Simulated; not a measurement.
# PH2+ (singlet): trial inputs and their diagnosis at distance P1–H3 = 1.154 Å

3 inputs are run for PH2+ (singlet) as typed; the log has to tell whether the result can be used and what must change.

The runs use an electronic-structure code, Gaussian basis; the settings change from run to run.

9 further runs of the same task are left out: 9 that didn't finish. Runs told in other sessions of the task aren't counted.

## 1. The geometry

The geometry derives from a PBE0/def2-TZVP stationary point (not a proven minimum). One bond is set to the value named and the two fragments are kept rigid.

3 atoms, charge 1, spin multiplicity 1.

Atoms are counted from 1 here; the program's logs count them from 0.

Bond lengths: P1–H2 1.429 Å, P1–H3 1.154 Å. Angles: H2–P1–H3 91.7°.

Geometry (Å):

```xyz
3

P     0.00000   -0.05497    0.00603
H     0.00000    0.94043   -1.01952
H     0.00000    0.74876    0.83412
```

## 2. Input 1

Contents of in.yaml:

```yaml
crystal:
  periodic: [false, false, false]
  atoms:
    - {symbol: P, position_ang: [0.000000, -0.054969, 0.006033]}
    - {symbol: H, position_ang: [0.000000, 0.940426, -1.019523]}
    - {symbol: H, position_ang: [0.000000, 0.748763, 0.834122]}
basis:
  gaussian: {orbitals: def2-mTZVP}
total_charge: 1
correlation: {active_space: {ras: {orbitals: [3, 0, 20], electrons: 6, max_holes: 3, max_particles: 3}, fixed_orbitals: true}}
symmetry: c1
output: {forces: true}
```

Started as:

```
> dft run in.yaml --threads 1 --pin off --events-out ev --progress --plain --max-ram 2393MiB
```

Standard output:

```text
Error: YAML parse error: error: line 11 column 1: unknown field `symmetry`, expected one of crystal, accuracy, basis, kpoints, hamiltonian, magnetization, projection, total_charge, correlation, batch, efield, external_charges, scf, relax, neb, saddle, md, ramp, phonons, dielectric, real_time, elastic, magnetic_configurations, gw, evaluate, workflow, output, checkpoint, execution
  --> <input>:11:1
   |
 9 | total_charge: 1
10 | correlation: {active_space: {ras: {orbitals: [3, 0, 20], electron…
11 | symmetry: c1
   | ^ unknown field `symmetry`, expected one of crystal, accuracy, basis, kpoints, hamiltonian, magnetization, projection, total_charge, correlation, batch, efield, external_charges, scf, relax, neb, saddle, md, ramp, phonons, dielectric, real_time, elastic, magnetic_configurations, gw, evaluate, workflow, output, checkpoint, execution
12 | output: {forces: true}
   |
```

It took 0.03 s on 1 thread of Arm Neoverse V2, shared host.

What is wrong: The run was refused. The input holds a key that the program doesn't read here. To mend it, remove it or spell it as the reference does.

## 3. Input 2

Contents of in.yaml:

```yaml
crystal:
  periodic: [false, false, false]
  atoms:
    - {symbol: P, position_ang: [0.000000, -0.054969, 0.006033]}
    - {symbol: H, position_ang: [0.000000, 0.940426, -1.019523]}
    - {symbol: H, position_ang: [0.000000, 0.748763, 0.834122]}
basis:
  gaussian: {orbitals: def2-mTZVP}
total_charge: 1
hamiltonian: {xc: r2scan}
correlation: {method: sc_nevpt2, electrons: all, active_space: {window: {electrons: 2, orbitals: 2}}}
scf: {lower_state_search: light}
```

Launched as before.

Standard output:

```text
Error: invalid value for `correlation.active_space`: it starts from restricted Hartree–Fock orbitals; set hamiltonian.xc: hf without magnetization.spin_polarized
```

Wall time 0.03 s (1 thread of Arm Neoverse V2, shared host).

What is wrong: The run was refused. An active space is asked on a functional's orbitals. Cure: start from Hartree-Fock.

## 4. Input 3

Contents of in.yaml:

```yaml
crystal:
  periodic: [false, false, false]
  atoms:
    - {symbol: P, position_ang: [0.000000, -0.054969, 0.006033]}
    - {symbol: H, position_ang: [0.000000, 0.940426, -1.019523]}
    - {symbol: H, position_ang: [0.000000, 0.748763, 0.834122]}
basis:
  gaussian: {orbitals: cc-pVDZ}
total_charge: 1
correlation: {method: sc_nevpt2, electrons: outside_noble_gas, active_space: {window: {electrons: 2, orbitals: 2}, states: [{multiplicity: 1, irrep: E1u, weights: [1]}]}}
```

The command is unchanged.

Standard output:

```text
Functional definition: HF
  name "HF"
  cite "Fock, Z. Phys. 61, 126 (1930) doi:10.1007/BF01340294"
  parent pbe
  exchange = exact_x
  correlation = 0
the irreps are read with x along [0.000, 1.000, 0.000], y along [0.000, 0.000, 1.000] and z along [1.000, 0.000, 0.000] of the geometry given
510 factors; integrals over basis functions are off by at most 1.4e-7 eV
mean field evaluation 1: about -9291.9571 eV, gradient 7.6e0 eV
mean field evaluation 2: about -9291.9579 eV, gradient 7.6e0 eV
mean field evaluation 4: about -9292.2049 eV, gradient 3.0e-1 eV
mean field evaluation 8: about -9292.2053 eV, gradient 5.7e-5 eV
mean field -9292.20529050 eV, -341.4822459428 hartree, gradient 1.6e-6 eV, S^2 0.000000; 0 other end points of the search recorded, 0 dependent functions left out; unrestricted orbitals would lower it
reference -9292.20529050 eV, -341.4822459428 hartree; 8, 8 occupied and 20, 20 virtual orbitals, 510 factors
Error: the irrep E1u is not accepted for these orbitals, which take A', A'', or 1 to 2
```

It took 0.15 s on 1 thread of Arm Neoverse V2, shared host.

**Diagnosis.** The run stopped with an error. The symmetry label isn't among those of the (sub)group in which the program labels its orbitals. Cure: name an irrep that the log lists.

## 5. How the runs ended

```csv
input,level,ended,cause,time
1,CISDT/def2-mTZVP,refused,the input holds a key that the program doesn't read here,0.03 s
2,"NEVPT2(2,2)/def2-mTZVP",refused,an active space is asked on a functional's orbitals,0.03 s
3,"NEVPT2(2,2)/cc-pVDZ",stopped by an error,the symmetry label isn't among those of the (sub)group in which the program labels its orbitals,0.15 s
```

2 refused, 1 stopped by an error.
